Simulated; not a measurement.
**BH− (doublet): correlated methods under varied settings at distance B1–H2 = 2.846 Å**

Aim: run BH− (doublet) at one geometry under a spread of methods and options, and see what each costs and gives.

Program: an electronic-structure code, Gaussian basis. Level of theory: the settings change from run to run. These are calculated values, not measurements.

17 further runs of the same task are left out: 14 that didn't finish, 3 set aside as unsound or not needed.

## (1) The geometry

The geometry derives from a PBE0/def2-TZVPD stationary point (not a proven minimum). One bond is set to the value named and the two fragments are kept rigid.

2 atoms, charge -1, spin multiplicity 2.

Atoms are counted from 1 here; the program's logs count them from 0.

No contacts short enough for the rule that draws bonds.

Geometry (Å):

```
B     0.0000    0.0000    0.0000
H     0.0000    0.0000    2.8460
```

## (2) MRCISD+Q(1,4)/aug-cc-pVDZ

in.yaml reads:

```yaml
crystal:
  periodic: [false, false, false]
  atoms:
    - {symbol: B, position_ang: [0.000000, 0.000000, 0.000000]}
    - {symbol: H, position_ang: [0.000000, 0.000000, 2.846000]}
basis:
  gaussian: {orbitals: aug-cc-pVDZ}
total_charge: -1
magnetization: {spin_polarized: false, initial_magnetization: 1}
correlation: {method: fic_mrcisd_q, electrons: valence, active_space: {window: {electrons: 1, orbitals: 4}}}
```

Launch:

```bash
$ dft run in.yaml --threads 1 --pin off --events-out ev --progress --plain --max-ram 2393MiB
```

What it wrote:

```text
Functional definition: HF
  name "HF"
  cite "Fock, Z. Phys. 61, 126 (1930) doi:10.1007/BF01340294"
  parent pbe
  exchange = exact_x
  correlation = 0
313 factors; integrals over basis functions are off by at most 8.0e-4 eV
mean field evaluation 1: about -677.2728 eV, gradient 1.2e1 eV
mean field evaluation 2: about -677.2733 eV, gradient 1.2e1 eV
mean field evaluation 4: about -680.8444 eV, gradient 3.5e0 eV
mean field evaluation 8: about -681.1096 eV, gradient 2.4e-1 eV
mean field evaluation 16: about -679.5768 eV, gradient 1.3e-2 eV
mean field evaluation 32: about -680.9859 eV, gradient 2.5e0 eV
mean field evaluation 64: about -681.0493 eV, gradient 8.1e-1 eV
mean field evaluation 96: about -681.1116 eV, gradient 4.6e-1 eV
mean field -681.11079427 eV, -25.0303600160 hartree, gradient 1.7e-6 eV, S^2 0.750000; 10 other end points of the search recorded, 0 dependent functions left out
reference -681.11079427 eV, -25.0303600160 hartree; 4, 3 occupied and 28, 29 virtual orbitals, 313 factors
state -681.11079427 eV, -25.0303600160 hartree
contracted CI cycle   1: correlation 0.00000000 eV, 0.0000000000 hartree, residual 9.40e0 eV
contracted CI cycle   2: correlation -2.56950234 eV, -0.0944274694 hartree, residual 2.12e0 eV
contracted CI cycle   3: correlation -2.70769867 eV, -0.0995060910 hartree, residual 8.72e-1 eV
contracted CI cycle   4: correlation -2.73275599 eV, -0.1004269304 hartree, residual 3.60e-1 eV
contracted CI cycle   5: correlation -2.73773091 eV, -0.1006097553 hartree, residual 1.40e-1 eV
contracted CI cycle   6: correlation -2.73874950 eV, -0.1006471877 hartree, residual 8.06e-2 eV
contracted CI cycle   7: correlation -2.73898940 eV, -0.1006560038 hartree, residual 3.11e-2 eV
contracted CI cycle   8: correlation -2.73902081 eV, -0.1006571583 hartree, residual 9.88e-3 eV
contracted CI cycle   9: correlation -2.73902444 eV, -0.1006572917 hartree, residual 3.59e-3 eV
contracted CI cycle  10: correlation -2.73902490 eV, -0.1006573084 hartree, residual 1.22e-3 eV
contracted CI cycle  11: correlation -2.73902495 eV, -0.1006573104 hartree, residual 4.04e-4 eV
contracted CI cycle  12: correlation -2.73902496 eV, -0.1006573106 hartree, residual 1.42e-4 eV
state -681.11079427 eV, -25.0303600160 hartree; corrected -684.20386859 eV, -25.1440284008 hartree
WARN: 3 active orbitals are nearly empty or full. The corrections depend on them more than the energy does, and are more stable in an active space without them
Total energy: -684.20386859 eV, -25.1440284008 hartree
```

Wall time 0.9 s (1 thread of Arm Neoverse V2, shared host).

From the report: 2 determinants; active occupations 1.00, 0.00, 0.00, 0.00. The report marks this result as in doubt.

## (3) CCSD on UHF/6-31G*

in.yaml reads:

```yaml
crystal:
  periodic: [false, false, false]
  atoms:
    - {symbol: B, position_ang: [0.000000, 0.000000, 0.000000]}
    - {symbol: H, position_ang: [0.000000, 0.000000, 2.846000]}
basis:
  gaussian: {orbitals: "6-31G*"}
total_charge: -1
magnetization: {spin_polarized: true, initial_magnetization: 1}
hamiltonian: {pseudopotentials: {relativity: none}}
correlation: {method: ccsd, electrons: valence}
```

Launched as before.

What it wrote:

```text
Functional definition: HF
  name "HF"
  cite "Fock, Z. Phys. 61, 126 (1930) doi:10.1007/BF01340294"
  parent pbe
  exchange = exact_x
  correlation = 0
174 factors; integrals over basis functions are off by at most 1.9e-4 eV
mean field evaluation 1: about -678.4499 eV, gradient 9.3e0 eV
mean field evaluation 2: about -678.4516 eV, gradient 9.3e0 eV
mean field evaluation 4: about -679.8149 eV, gradient 1.0e0 eV
mean field evaluation 8: about -679.8384 eV, gradient 1.8e-1 eV
mean field evaluation 16: about -679.9100 eV, gradient 1.0e-1 eV
mean field evaluation 32: about -679.8433 eV, gradient 1.7e-1 eV
mean field evaluation 64: about -679.8131 eV, gradient 1.4e-1 eV
mean field evaluation 96: about -679.8130 eV, gradient 1.4e-1 eV
mean field evaluation 128: about -675.6444 eV, gradient 1.0e1 eV
mean field evaluation 160: about -678.7767 eV, gradient 1.9e-3 eV
mean field evaluation 192: about -677.6790 eV, gradient 1.5e0 eV
mean field evaluation 224: about -679.7741 eV, gradient 2.3e0 eV
mean field evaluation 256: about -679.8209 eV, gradient 1.4e-1 eV
mean field evaluation 288: about -679.3206 eV, gradient 1.6e0 eV
mean field evaluation 320: about -677.3095 eV, gradient 2.3e0 eV
mean field evaluation 352: about -677.6649 eV, gradient 5.8e0 eV
mean field evaluation 384: about -679.2411 eV, gradient 5.3e-1 eV
mean field evaluation 416: about -677.7732 eV, gradient 5.9e0 eV
mean field evaluation 448: about -678.5623 eV, gradient 2.6e-3 eV
mean field evaluation 480: about -670.9270 eV, gradient 1.2e-1 eV
mean field evaluation 512: about -677.5534 eV, gradient 1.8e-1 eV
mean field evaluation 544: about -677.5516 eV, gradient 1.1e-1 eV
mean field evaluation 576: about -675.8937 eV, gradient 8.6e0 eV
mean field evaluation 608: about -679.7992 eV, gradient 5.1e-1 eV
mean field evaluation 640: about -679.8384 eV, gradient 2.4e-1 eV
mean field evaluation 672: about -679.8385 eV, gradient 2.4e-1 eV
mean field evaluation 704: about -678.7764 eV, gradient 4.8e-2 eV
mean field evaluation 736: about -679.9110 eV, gradient 8.7e-5 eV
mean field evaluation 768: about -678.5620 eV, gradient 1.3e-1 eV
mean field evaluation 800: about -677.3576 eV, gradient 2.5e0 eV
mean field evaluation 832: about -678.7767 eV, gradient 3.3e-6 eV
mean field evaluation 864: about -679.7756 eV, gradient 9.4e-1 eV
mean field evaluation 896: about -679.8235 eV, gradient 2.2e-1 eV
mean field evaluation 928: about -679.8234 eV, gradient 2.2e-1 eV
mean field evaluation 960: about -679.8199 eV, gradient 1.0e-1 eV
mean field evaluation 992: about -679.8219 eV, gradient 7.2e-2 eV
mean field evaluation 1024: about -679.8385 eV, gradient 2.4e-1 eV
mean field evaluation 1056: about -679.8385 eV, gradient 2.4e-1 eV
mean field evaluation 1088: about -679.8213 eV, gradient 7.2e-2 eV
mean field evaluation 1120: about -679.8235 eV, gradient 2.2e-1 eV
mean field evaluation 1152: about -679.8234 eV, gradient 2.2e-1 eV
mean field evaluation 1184: about -679.2464 eV, gradient 9.0e-2 eV
mean field evaluation 1216: about -678.8013 eV, gradient 8.7e-2 eV
mean field evaluation 1248: about -679.2393 eV, gradient 2.0e-1 eV
mean field evaluation 1280: about -677.4448 eV, gradient 8.3e-6 eV
mean field -679.91100448 eV, -24.9862685543 hartree, gradient 2.4e-6 eV, S^2 1.151607; 22 other end points of the search recorded, 0 dependent functions left out
determinant -679.91100448 eV, -24.9862685543 hartree, with singles and doubles -681.96284399 eV, -25.0616722656 hartree
determinant -679.24865961 eV, -24.9619278296 hartree, with singles and doubles -680.81785131 eV, -25.0195945607 hartree
determinant -678.80183882 eV, -24.9455074684 hartree, with singles and doubles -680.78263216 eV, -25.0183002810 hartree
determinant -678.77672678 eV, -24.9445846178 hartree, with singles and doubles -680.51000768 eV, -25.0082815159 hartree
determinant -678.56234324 eV, -24.9367061680 hartree, with singles and doubles -680.24644812 eV, -24.9985958810 hartree
determinant -677.55237527 eV, -24.8995905296 hartree, with singles and doubles -679.83665279 eV, -24.9835361802 hartree
determinant -677.44477697 eV, -24.8956363650 hartree, with singles and doubles -679.55524833 eV, -24.9731947572 hartree
1 core orbitals not correlated: weight in the atoms' cores, before any rotation towards them, 1.000 or more for the frozen orbitals, at most 0.000 for the correlated occupied ones
reference -679.91100448 eV, -24.9862685543 hartree; 3, 2 occupied and 13, 14 virtual orbitals, 174 factors
second order -1.33291921 eV of doubles, -0.00000000 eV of singles
cycle   1  -1.59929528 eV  change   -4.0e-1 eV  update   6.4e-2
cycle   2  -1.90612099 eV  change   -3.1e-1 eV  update   3.8e-2
cycle   3  -1.94854319 eV  change   -4.2e-2 eV  update   2.2e-2
cycle   4  -2.02144801 eV  change   -7.3e-2 eV  update   1.7e-2
cycle   5  -2.05183912 eV  change   -3.0e-2 eV  update   1.1e-2
cycle   6  -2.06880591 eV  change   -1.7e-2 eV  update   6.0e-3
cycle   7  -2.07658972 eV  change   -7.8e-3 eV  update   2.9e-3
cycle   8  -2.07368761 eV  change    2.9e-3 eV  update   2.0e-3
cycle   9  -2.07933296 eV  change   -5.6e-3 eV  update   1.2e-3
cycle  10  -2.07704192 eV  change    2.3e-3 eV  update   7.0e-4
cycle  11  -2.07794158 eV  change   -9.0e-4 eV  update   4.9e-4
cycle  12  -2.07806476 eV  change   -1.2e-4 eV  update   3.1e-4
cycle  13  -2.07809891 eV  change   -3.4e-5 eV  update   1.4e-4
cycle  14  -2.07821003 eV  change   -1.1e-4 eV  update   5.0e-5
cycle  15  -2.07821453 eV  change   -4.5e-6 eV  update   1.9e-5
cycle  16  -2.07822231 eV  change   -7.8e-6 eV  update   6.3e-6
cycle  17  -2.07822297 eV  change   -6.6e-7 eV  update   1.8e-6
cycle  18  -2.07822245 eV  change    5.2e-7 eV  update   6.8e-7
WARN: these amplitudes may be one of several solutions (largest doubles amplitude 0.19, level shift 2.75 eV)
Total energy: -681.98922693 eV, -25.0626418206 hartree
```

It took 1.1 s on 1 thread of Arm Neoverse V2, shared host.

From the report: ⟨S²⟩ of the determinant 1.152 (pure doublet: 0.75); correlation -2.0782 eV; T1 0.079; largest double amplitude 0.19. The report flags that the cluster equations may have other roots.

## (4) CASCI(1,2)/aug-cc-pVDZ

in.yaml reads:

```yaml
crystal:
  periodic: [false, false, false]
  atoms:
    - {symbol: B, position_ang: [0.000000, 0.000000, 0.000000]}
    - {symbol: H, position_ang: [0.000000, 0.000000, 2.846000]}
basis:
  gaussian: {orbitals: aug-cc-pVDZ}
total_charge: -1
magnetization: {spin_polarized: false, initial_magnetization: 1}
correlation: {active_space: {window: {electrons: 1, orbitals: 2}, fixed_orbitals: true}}
```

Launched as before.

What it wrote:

```text
Functional definition: HF
  name "HF"
  cite "Fock, Z. Phys. 61, 126 (1930) doi:10.1007/BF01340294"
  parent pbe
  exchange = exact_x
  correlation = 0
313 factors; integrals over basis functions are off by at most 8.0e-4 eV
mean field evaluation 1: about -677.2728 eV, gradient 1.2e1 eV
mean field evaluation 2: about -677.2733 eV, gradient 1.2e1 eV
mean field evaluation 4: about -680.8444 eV, gradient 3.5e0 eV
mean field evaluation 8: about -681.1096 eV, gradient 2.4e-1 eV
mean field evaluation 16: about -679.5768 eV, gradient 1.3e-2 eV
mean field evaluation 32: about -680.9859 eV, gradient 2.5e0 eV
mean field evaluation 64: about -681.0493 eV, gradient 8.1e-1 eV
mean field evaluation 96: about -681.1116 eV, gradient 4.6e-1 eV
mean field -681.11079427 eV, -25.0303600160 hartree, gradient 1.7e-6 eV, S^2 0.750000; 10 other end points of the search recorded, 0 dependent functions left out
reference -681.11079427 eV, -25.0303600160 hartree; 4, 3 occupied and 28, 29 virtual orbitals, 313 factors
state -681.11079427 eV, -25.0303600160 hartree
Total energy: -681.11079427 eV, -25.0303600160 hartree
```

It took 0.21 s on 1 thread of Arm Neoverse V2, shared host.

From the report: 1 determinant; active occupations 1.00, 0.00. With so small a space the active step adds no correlation: the energy is the mean field's.

## (5) BCCD(T) on UHF/aug-cc-pVDZ

in.yaml reads:

```yaml
crystal:
  periodic: [false, false, false]
  atoms:
    - {symbol: B, position_ang: [0.000000, 0.000000, 0.000000]}
    - {symbol: H, position_ang: [0.000000, 0.000000, 2.846000]}
basis:
  gaussian: {orbitals: aug-cc-pVDZ}
total_charge: -1
magnetization: {spin_polarized: true, initial_magnetization: 1}
correlation: {method: bccd_t, electrons: all}
scf: {omitted_lower_state_checks: [cluster_reference]}
output: {forces: true}
```

Launched as before.

What it wrote:

```text
Functional definition: HF
  name "HF"
  cite "Fock, Z. Phys. 61, 126 (1930) doi:10.1007/BF01340294"
  parent pbe
  exchange = exact_x
  correlation = 0
these checks for a lower state are left out or cut short: cluster_reference
313 factors; integrals over basis functions are off by at most 8.0e-4 eV
mean field evaluation 1: about -677.7481 eV, gradient 9.4e0 eV
mean field evaluation 2: about -677.7485 eV, gradient 9.4e0 eV
mean field evaluation 4: about -680.8138 eV, gradient 2.6e0 eV
mean field evaluation 8: about -681.2086 eV, gradient 2.2e-1 eV
mean field evaluation 16: about -681.2128 eV, gradient 3.2e-2 eV
mean field evaluation 32: about -677.0491 eV, gradient 1.1e1 eV
mean field evaluation 64: about -681.2450 eV, gradient 4.3e-3 eV
mean field evaluation 96: about -680.5915 eV, gradient 5.6e-1 eV
mean field evaluation 128: about -681.2113 eV, gradient 1.5e-2 eV
mean field evaluation 160: about -680.4655 eV, gradient 3.5e0 eV
mean field evaluation 192: about -681.2417 eV, gradient 1.6e-1 eV
mean field evaluation 224: about -679.7199 eV, gradient 4.4e0 eV
mean field evaluation 256: about -681.1995 eV, gradient 4.8e-1 eV
mean field evaluation 288: about -681.2111 eV, gradient 3.1e-2 eV
mean field evaluation 320: about -681.2123 eV, gradient 4.7e-2 eV
mean field -681.24497836 eV, -25.0352911905 hartree, gradient 2.6e-6 eV, S^2 1.060568; 18 other end points of the search recorded, 0 dependent functions left out
reference -681.24497836 eV, -25.0352911905 hartree; 4, 3 occupied and 28, 29 virtual orbitals, 313 factors
second order -1.78132235 eV of doubles, -0.00000000 eV of singles
cycle   1  -2.31443890 eV  change   -5.3e-1 eV  update   8.8e-2
cycle   2  -2.65739346 eV  change   -3.4e-1 eV  update   5.3e-2
cycle   3  -2.72048274 eV  change   -6.3e-2 eV  update   3.4e-2
cycle   4  -2.75965122 eV  change   -3.9e-2 eV  update   2.4e-2
cycle   5  -2.77237611 eV  change   -1.3e-2 eV  update   1.7e-2
cycle   6  -2.76576638 eV  change    6.6e-3 eV  update   1.2e-2
cycle   7  -2.77698654 eV  change   -1.1e-2 eV  update   8.6e-3
cycle   8  -2.76985279 eV  change    7.1e-3 eV  update   3.8e-3
cycle   9  -2.77347433 eV  change   -3.6e-3 eV  update   1.9e-3
cycle  10  -2.77131961 eV  change    2.2e-3 eV  update   8.0e-4
cycle  11  -2.77097498 eV  change    3.4e-4 eV  update   3.6e-4
cycle  12  -2.77131732 eV  change   -3.4e-4 eV  update   1.5e-4
cycle  13  -2.77129354 eV  change    2.4e-5 eV  update   7.1e-5
cycle  14  -2.77122036 eV  change    7.3e-5 eV  update   3.8e-5
cycle  15  -2.77117162 eV  change    4.9e-5 eV  update   1.8e-5
cycle  16  -2.77118310 eV  change   -1.1e-5 eV  update   7.9e-6
cycle  17  -2.77118776 eV  change   -4.7e-6 eV  update   3.9e-6
cycle  18  -2.77118945 eV  change   -1.7e-6 eV  update   1.6e-6
cycle  19  -2.77118940 eV  change    4.9e-8 eV  update   1.0e-6
cycle  20  -2.77118926 eV  change    1.4e-7 eV  update   5.4e-7
cycle  21  -2.77118896 eV  change    3.0e-7 eV  update   3.2e-7
cycle  22  -2.77118882 eV  change    1.3e-7 eV  update   1.7e-7
perturbative correction -0.10589121 eV, -0.0038914302 hartree
the calculation of the forces begins
mean field evaluation 352: about -681.2449 eV, gradient 5.2e-3 eV
Total energy: -684.12205840 eV, -25.1410219316 hartree
Atom 0 at     0.000000     0.000000     0.000000 Å, force    -0.000000    -0.000000     0.659562 eV/Å
Atom 1 at     0.000000     0.000000     2.846000 Å, force    -0.000000     0.000000    -0.659562 eV/Å
Dipole moment:     0.000000     0.000000    -1.325972 e Å
Checks for a lower state left out: cluster_reference
```

It took 2.1 s on 1 thread of Arm Neoverse V2, shared host.

From the report: ⟨S²⟩ of the determinant 1.061 (pure doublet: 0.75); correlation -2.8771 eV; largest double amplitude 0.13.

## (6) CASSCF(3,2)/aug-cc-pVDZ

in.yaml reads:

```yaml
crystal:
  periodic: [false, false, false]
  atoms:
    - {symbol: B, position_ang: [0.000000, 0.000000, 0.000000]}
    - {symbol: H, position_ang: [0.000000, 0.000000, 2.846000]}
basis:
  gaussian: {orbitals: aug-cc-pVDZ}
total_charge: -1
magnetization: {spin_polarized: false, initial_magnetization: 1}
correlation: {active_space: {window: {electrons: 3, orbitals: 2}}}
```

Launched as before.

What it wrote:

```text
Functional definition: HF
  name "HF"
  cite "Fock, Z. Phys. 61, 126 (1930) doi:10.1007/BF01340294"
  parent pbe
  exchange = exact_x
  correlation = 0
313 factors; integrals over basis functions are off by at most 8.0e-4 eV
mean field evaluation 1: about -677.2728 eV, gradient 1.2e1 eV
mean field evaluation 2: about -677.2733 eV, gradient 1.2e1 eV
mean field evaluation 4: about -680.8444 eV, gradient 3.5e0 eV
mean field evaluation 8: about -681.1096 eV, gradient 2.4e-1 eV
mean field evaluation 16: about -679.5768 eV, gradient 1.3e-2 eV
mean field evaluation 32: about -680.9859 eV, gradient 2.5e0 eV
mean field evaluation 64: about -681.0493 eV, gradient 8.1e-1 eV
mean field evaluation 96: about -681.1116 eV, gradient 4.6e-1 eV
mean field -681.11079427 eV, -25.0303600160 hartree, gradient 1.7e-6 eV, S^2 0.750000; 10 other end points of the search recorded, 0 dependent functions left out
reference -681.11079427 eV, -25.0303600160 hartree; 4, 3 occupied and 28, 29 virtual orbitals, 313 factors
state -681.11079427 eV, -25.0303600160 hartree
Total energy: -681.11079427 eV, -25.0303600160 hartree
```

It took 0.39 s on 1 thread of Arm Neoverse V2, shared host.

From the report: 2 determinants; active occupations 2.00, 1.00. With so small a space the active step adds no correlation: the energy is the mean field's.

## (7) MRCISD+Q(relaxed)(5,6)/cc-pVDZ

in.yaml reads:

```yaml
crystal:
  periodic: [false, false, false]
  atoms:
    - {symbol: B, position_ang: [0.000000, 0.000000, 0.000000]}
    - {symbol: H, position_ang: [0.000000, 0.000000, 2.846000]}
basis:
  gaussian: {orbitals: cc-pVDZ}
total_charge: -1
magnetization: {spin_polarized: false, initial_magnetization: 1}
correlation: {method: fic_mrcisd_q_relaxed, electrons: valence, active_space: {window: {electrons: 5, orbitals: 6}}}
```

Launched as before.

What it wrote:

```text
Functional definition: HF
  name "HF"
  cite "Fock, Z. Phys. 61, 126 (1930) doi:10.1007/BF01340294"
  parent pbe
  exchange = exact_x
  correlation = 0
177 factors; integrals over basis functions are off by at most 4.3e-4 eV
mean field evaluation 1: about -678.9733 eV, gradient 1.1e1 eV
mean field evaluation 2: about -678.9751 eV, gradient 1.1e1 eV
mean field evaluation 4: about -680.5240 eV, gradient 1.1e0 eV
mean field evaluation 8: about -680.5378 eV, gradient 3.0e-4 eV
mean field evaluation 16: about -680.5378 eV, gradient 1.8e-4 eV
mean field evaluation 32: about -680.0201 eV, gradient 2.3e0 eV
mean field -680.53781801 eV, -25.0093035268 hartree, gradient 2.2e-6 eV, S^2 0.750000; 8 other end points of the search recorded, 0 dependent functions left out
reference -680.53781801 eV, -25.0093035268 hartree; 4, 3 occupied and 15, 16 virtual orbitals, 177 factors
state -682.00337194 eV, -25.0631616403 hartree
contracted CI cycle   1: correlation 0.00000000 eV, 0.0000000000 hartree, residual 7.06e0 eV
contracted CI cycle   2: correlation -1.12792219 eV, -0.0414503759 hartree, residual 1.69e0 eV
contracted CI cycle   3: correlation -1.20794300 eV, -0.0443910863 hartree, residual 7.03e-1 eV
contracted CI cycle   4: correlation -1.22036322 eV, -0.0448475210 hartree, residual 3.54e-1 eV
contracted CI cycle   5: correlation -1.22513074 eV, -0.0450227243 hartree, residual 2.25e-1 eV
contracted CI cycle   6: correlation -1.22718160 eV, -0.0450980919 hartree, residual 1.64e-1 eV
contracted CI cycle   7: correlation -1.22826461 eV, -0.0451378919 hartree, residual 1.12e-1 eV
contracted CI cycle   8: correlation -1.22864453 eV, -0.0451518539 hartree, residual 6.36e-2 eV
contracted CI cycle   9: correlation -1.22874476 eV, -0.0451555369 hartree, residual 3.07e-2 eV
contracted CI cycle  10: correlation -1.22877210 eV, -0.0451565416 hartree, residual 1.36e-2 eV
contracted CI cycle  11: correlation -1.22877709 eV, -0.0451567251 hartree, residual 5.84e-3 eV
contracted CI cycle  12: correlation -1.22877804 eV, -0.0451567599 hartree, residual 3.14e-3 eV
contracted CI cycle  13: correlation -1.22877834 eV, -0.0451567712 hartree, residual 1.76e-3 eV
contracted CI cycle  14: correlation -1.22877845 eV, -0.0451567752 hartree, residual 1.10e-3 eV
state -682.00337194 eV, -25.0631616403 hartree; corrected -683.27756178 eV, -25.1099872533 hartree
Total energy: -683.27756178 eV, -25.1099872533 hartree
```

It took 1.1 s on 1 thread of Arm Neoverse V2, shared host.

From the report: 74 determinants; active occupations 1.93, 1.89, 1.00, 0.11, 0.06, 0.01.

(Part 1 of 2 ends here.)
